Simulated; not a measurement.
Chalcopyrite AgGaS2 was calculated with revPBE (plane waves, PAW).

Run with plane-wave cutoff 520 eV, 8×8×8 k mesh, Fermi–Dirac smearing 0.01 eV, no spin polarisation, scalar-relativistic PAW data made under PBE.

Shape and atoms are relaxed at each volume.

Pressure at four volumes; x = ln(V/22.818 Å³). One pressure is withheld.

```json
[
 {"V (Å³/atom)": "21.905", "x": "-0.0408", "P (GPa)": "?"},
 {"V (Å³/atom)": "22.361", "x": "-0.0202", "P (GPa)": "1.14"},
 {"V (Å³/atom)": "22.818", "x": "0.0000", "P (GPa)": "0.00"},
 {"V (Å³/atom)": "23.730", "x": "0.0392", "P (GPa)": "-1.91"}
]
```

**Question.** Pass a parabola P(x) through the three rows shown, estimate the bulk modulus and its pressure derivative near zero pressure, and predict the withheld pressure.

**Answer.** Slopes between the rows: (0.00 − (1.14))/(0.0000 − (-0.0202)) = -56.44 and (-1.91 − (0.00))/(0.0392 − (0.0000)) = -48.72 GPa. Their difference over the span 0.0594 is c = 7.72/0.0594 = 130.0 GPa, so P(x) = 1.14 + (-56.44)(x − (-0.0202)) + 130.0 (x − (-0.0202))(x − (0.0000)). At the middle row B = −dP/dx = −[-56.44 + 130.0 × 0.0202] = 53.8 GPa, and B′ = dB/dP = 2c/B = 4.8. At x = -0.0408 the parabola gives 2.41 GPa; the run gives 2.42 GPa. The Birch–Murnaghan fit to the energies at all volumes has B0 = 53.6 GPa and B′ = 5.0.

Measured, for comparison: bulk modulus 67 GPa (temperature not stated, no zero-point or thermal correction, our sources range from 60.0 to 72.2; as tabulated in Toher et al. (2017), arXiv:1611.05714). Computed (rounded) less measured: bulk modulus not scored (sources differ).

Note: the bulk modulus comes from volumes at which shape and atoms were relaxed.

The program is a code for electronic structure.
